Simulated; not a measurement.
**H₂O (triplet): one geometry, many settings at distance H1–H2 along a hydrogen transfer = 0.976 Å**

What do other methods and options give for H₂O (triplet) at this geometry, and how long do they take?

Computed with an electronic-structure code, Gaussian basis. Level: the settings change from run to run.

5 further runs of the same task are left out: 4 that didn't finish, 1 set aside as unsound or not needed.

### 1 The system

The geometry derives from fragments relaxed apart (PBE0/def2-TZVP) and kept rigid, so it is no stationary point. A hydrogen atom is moved between rigid fragments.

3 atoms, charge 0, spin multiplicity 3.

Atoms are counted from 1 here; the program's logs count them from 0.

Bond lengths: H2–O3 0.990 Å.

### 2 CCSDT/cc-pVDZ

in.yaml

```yaml
crystal:
  periodic: [false, false, false]
  atoms:
    - {symbol: H, position_ang: [0.000000, 0.000000, -0.980667]}
    - {symbol: H, position_ang: [0.000000, 0.000000, -0.004667]}
    - {symbol: O, position_ang: [0.000000, 0.000000, 0.985333]}
basis:
  gaussian: {orbitals: cc-pVDZ}
magnetization: {spin_polarized: true, initial_magnetization: 2}
hamiltonian: {xc: {name: r2SCAN}}
correlation: {method: ccsdt, electrons: all, diis_vectors: 1}
accuracy: high
```

On the command line:

```sh
$ dft run in.yaml --threads 1 --pin off --events-out ev --progress --plain --max-ram 2393MiB
```

The program printed, cut to the lines that bear on the results:

```text
Functional definition: r2SCAN
  name "r2SCAN"
  cite "Furness, Kaplan, Ning, Perdew & Sun, J. Phys. Chem. Lett. 11, 8208 (2020) doi:10.1021/acs.jpclett.0c02405"
  cite "Furness, Kaplan, Ning, Perdew & Sun, J. Phys. Chem. Lett. 11, 9248 (2020) doi:10.1021/acs.jpclett.0c03077"
  parent r2scan
[...]
395 factors; integrals over basis functions are off by at most 3.5e-9 eV
[...]
mean field -2073.17037364 eV, -76.1876059859 hartree, gradient 5.6e-9 eV, S^2 2.006817; 0 other end points of the search recorded, 0 dependent functions left out
reference -2064.18008391 eV, -75.8572189323 hartree; 6, 4 occupied and 18, 20 virtual orbitals, 395 factors
second order -4.44160535 eV of doubles, -0.11772502 eV of singles
cycle   1  -4.79519768 eV  change   -2.3e-1 eV  update   3.8e-2
[...]
cycle  36  -4.98671260 eV  change  -1.0e-10 eV  update  8.1e-10
Total energy: -2069.16679651 eV, -76.0404772401 hartree
```

Wall time 5.5 s (1 thread of Arm Neoverse V1, shared host).

From the report: ⟨S²⟩ of the determinant 2.007 (pure triplet: 2.00); correlation -4.9867 eV; T1 0.009; largest double amplitude 0.05. The orbitals are Kohn-Sham ones, so correlation energy and T1 don't compare with those on Hartree-Fock orbitals.

### 3 CCSDT on ROHF/def2-SVPD

in.yaml

```yaml
crystal:
  periodic: [false, false, false]
  atoms:
    - {symbol: H, position_ang: [0.000000, 0.000000, -0.980667]}
    - {symbol: H, position_ang: [0.000000, 0.000000, -0.004667]}
    - {symbol: O, position_ang: [0.000000, 0.000000, 0.985333]}
basis:
  gaussian: {orbitals: def2-SVPD}
magnetization: {spin_polarized: false, initial_magnetization: 2}
correlation: {method: ccsdt, electrons: outside_noble_gas}
```

Same command.

The program printed, cut to the lines that bear on the results:

```text
Functional definition: HF
  name "HF"
  cite "Fock, Z. Phys. 61, 126 (1930) doi:10.1007/BF01340294"
  parent pbe
[...]
561 factors; integrals over basis functions are off by at most 1.8e-7 eV
[...]
mean field -2062.42223806 eV, -75.7926192888 hartree, gradient 3.7e-6 eV, S^2 2.000000; 5 other end points of the search recorded, 0 dependent functions left out
[...]
determinant -2062.42223806 eV, -75.7926192888 hartree, with singles and doubles -2067.66280427 eV, -75.9852065449 hartree
determinant -2059.57139957 eV, -75.6878529065 hartree, with singles and doubles -2064.26688723 eV, -75.8604088953 hartree
1 core orbitals not correlated: weight in the atoms' cores, before any rotation towards them, 1.000 or more for the frozen orbitals, at most 0.000 for the correlated occupied ones
reference -2062.42223806 eV, -75.7926192888 hartree; 5, 3 occupied and 33, 35 virtual orbitals, 561 factors
second order -4.64286422 eV of doubles, -0.14722384 eV of singles
cycle   1  -5.06692629 eV  change   -2.7e-1 eV  update   6.1e-2
[...]
cycle  16  -5.37243408 eV  change   -4.4e-7 eV  update   5.4e-7
Total energy: -2067.79467214 eV, -75.9900525997 hartree
```

Run time: 6 s. Hardware: 1 thread of Arm Neoverse V1, shared host.

From the report: correlation -5.3724 eV; T1 0.028; largest double amplitude 0.04.

### 4 BCCD(T) on UHF/aug-cc-pVDZ

in.yaml

```yaml
crystal:
  periodic: [false, false, false]
  atoms:
    - {symbol: H, position_ang: [0.000000, 0.000000, -0.980667]}
    - {symbol: H, position_ang: [0.000000, 0.000000, -0.004667]}
    - {symbol: O, position_ang: [0.000000, 0.000000, 0.985333]}
basis:
  gaussian: {orbitals: aug-cc-pVDZ, point_charges: [{charge: -1.00, position_ang: [3.978, 0.274, 0.542]}]}
magnetization: {spin_polarized: true, initial_magnetization: 2}
correlation: {method: bccd_t, electrons: all}
accuracy: high
output: {forces: true}
```

The command is unchanged.

The program printed, cut to the lines that bear on the results:

```text
Functional definition: HF
  name "HF"
  cite "Fock, Z. Phys. 61, 126 (1930) doi:10.1007/BF01340294"
  parent pbe
[...]
673 factors; integrals over basis functions are off by at most 3.3e-9 eV
[...]
mean field -2064.67382811 eV, -75.8753636969 hartree, gradient 5.9e-8 eV, S^2 2.023458; 7 other end points of the search recorded, 0 dependent functions left out
determinant -2064.67382811 eV, -75.8753636969 hartree, with singles and doubles -2069.80909574 eV, -76.0640813014 hartree
determinant -2064.58285082 eV, -75.8720203430 hartree, with singles and doubles -2069.71706852 eV, -76.0606993636 hartree
determinant -2061.96115257 eV, -75.7756747093 hartree, with singles and doubles -2066.61036173 eV, -75.9465299948 hartree
determinant -2064.67382811 eV, -75.8753636969 hartree, with singles and doubles -2069.82198304 eV, -76.0645549012 hartree
determinant -2064.58285082 eV, -75.8720203430 hartree, with singles and doubles -2069.73008984 eV, -76.0611778883 hartree
reference -2064.67382811 eV, -75.8753636969 hartree; 6, 4 occupied and 35, 37 virtual orbitals, 673 factors
second order -4.65582172 eV of doubles, -0.00000000 eV of singles
cycle   1  -5.13628010 eV  change    1.2e-2 eV  update   7.0e-3
[...]
cycle  21  -5.13519284 eV  change  -4.4e-11 eV  update  6.1e-10
perturbative correction -0.12471310 eV, -0.0045831220 hartree
[...]
Total energy: -2069.93373405 eV, -76.0686616749 hartree
Atom 0 at     0.000000     0.000000    -0.980667 Å, force     0.033008     0.002274    -2.054830 eV/Å
Atom 1 at     0.000000     0.000000    -0.004667 Å, force     0.191845     0.013214    -0.700830 eV/Å
Atom 2 at     0.000000     0.000000     0.985333 Å, force    -0.163951    -0.011293     2.812930 eV/Å
Dipole moment:     0.067144     0.004625    -0.273452 e Å
```

It took 13 s on 1 thread of Arm Neoverse V1, shared host; peak memory 0.26 GiB.

From the report: ⟨S²⟩ of the determinant 2.023 (pure triplet: 2.00); correlation -5.2599 eV; largest double amplitude 0.03.

### 5 CCSD(T) on ROHF/def2-TZVP

in.yaml

```yaml
crystal:
  periodic: [false, false, false]
  atoms:
    - {symbol: H, position_ang: [0.000000, 0.000000, -0.980667]}
    - {symbol: H, position_ang: [0.000000, 0.000000, -0.004667]}
    - {symbol: O, position_ang: [0.000000, 0.000000, 0.985333]}
basis:
  gaussian: {orbitals: def2-TZVP}
magnetization: {spin_polarized: false, initial_magnetization: 2}
correlation: {method: ccsd_t, electrons: valence}
accuracy: high
```

Launched as before.

The program printed, cut to the lines that bear on the results:

```text
Functional definition: HF
  name "HF"
  cite "Fock, Z. Phys. 61, 126 (1930) doi:10.1007/BF01340294"
  parent pbe
[...]
576 factors; integrals over basis functions are off by at most 3.6e-9 eV
[...]
mean field -2064.83889290 eV, -75.8814297160 hartree, gradient 2.4e-8 eV, S^2 2.000000; 5 other end points of the search recorded, 0 dependent functions left out
determinant -2064.83889290 eV, -75.8814297160 hartree, with singles and doubles -2071.06601347 eV, -76.1102721761 hartree
determinant -2062.14477775 eV, -75.7824228103 hartree, with singles and doubles -2067.68008736 eV, -75.9858416866 hartree
1 core orbitals not correlated: weight in the atoms' cores, before any rotation towards them, 1.000 or more for the frozen orbitals, at most 0.000 for the correlated occupied ones
reference -2064.83889290 eV, -75.8814297160 hartree; 5, 3 occupied and 37, 39 virtual orbitals, 576 factors
second order -5.64017071 eV of doubles, -0.16105271 eV of singles
cycle   1  -6.20874178 eV  change   -7.0e-1 eV  update   1.2e-2
[...]
cycle  18  -6.22431609 eV  change  -2.1e-10 eV  update  5.0e-10
perturbative correction -0.15212303 eV, -0.0055904183 hartree
Total energy: -2071.21533202 eV, -76.1157595315 hartree
```

Wall time 1.8 s (1 thread of Arm Neoverse V1, shared host).

From the report: correlation -6.3764 eV; T1 0.025; largest double amplitude 0.05.

### 6 All runs side by side

```tsv
level	correlated	functions	energy (eV)	time
CCSDT/cc-pVDZ (on r2SCAN orbitals)	all	24	-2069.1668	5.5 s
CCSDT on ROHF/def2-SVPD	outside noble gas	39	-2067.7947	6 s
BCCD(T) on UHF/aug-cc-pVDZ (beside a point charge)	all	41	-2069.9337	13 s
CCSD(T) on ROHF/def2-TZVP	valence	43	-2071.2153	1.8 s
```

### 7 Summary of results

```
quantity                                                     value
    runs                                                         4
quickest                          CCSD(T) on ROHF/def2-TZVP, 1.8 s
 slowest  BCCD(T) on UHF/aug-cc-pVDZ (beside a point charge), 13 s
```

In words: Total energies in different bases, with other cores or another treatment of relativity can't be set against each other. BCCD(T) on UHF/aug-cc-pVDZ (beside a point charge) took 7 times as long as CCSD(T) on ROHF/def2-TZVP; the jobs differ in more than the method.
